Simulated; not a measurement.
Mg$_{3}$P$_{2}$O$_{8}$ in space group P2_1/c (No. 14; Pearson symbol mP26), PBE in a plane-wave PAW code, all energies at zero smearing, with the estimated change up to a 700 eV cutoff added, with one set of potentials and settings (totals compare only within such a set). Cell of 26 atoms (6 Mg, 4 P, 16 O): -23673.202 eV.

```json
[
 {"element": "Mg", "reference phase": "P6_3/mmc, 2 atoms in the cell", "E (eV/atom)": "-1923.8026"},
 {"element": "P", "reference phase": "Cmce, 4 atoms in the cell", "E (eV/atom)": "-755.6743"},
 {"element": "O", "reference phase": "C2/m, 4 atoms in the cell, spin-polarised", "E (eV/atom)": "-565.0000"}
]
```

Formation energy per atom, worked out: (-23673.202 − 6×(-1923.8026) − 4×(-755.6743) − 16×(-565.0000))/26 = -2.603 eV/atom (-251 kJ per mol of atoms), at 0 K, without zero-point energy or fitted corrections.

Measured, for comparison: ΔH_f (eV/atom) -2.99 [room temperature; 298 K; as given in Amanda Wang, Ryan Kingsbury, Matthew McDermott et al., Scientific Reports (2021), doi:10.1038/s41598-021-94550-5] against -2.60. The calculation is for a static lattice.

The workflow started from a Materials Project entry (that database holds measured and hypothetical structures alike); the Crystallography Open Database files this formula in space group No. 14, but the cells were not matched. Whether it is the stable phase at ambient conditions was not checked. The cell was relaxed with PBE under the symmetry of its start; its stability against distortions is not shown here. The references are the lowest solids computed at this level, not always the standard phases (solids in place of the gases).

Potentials: the later of the program's two PAW sets.
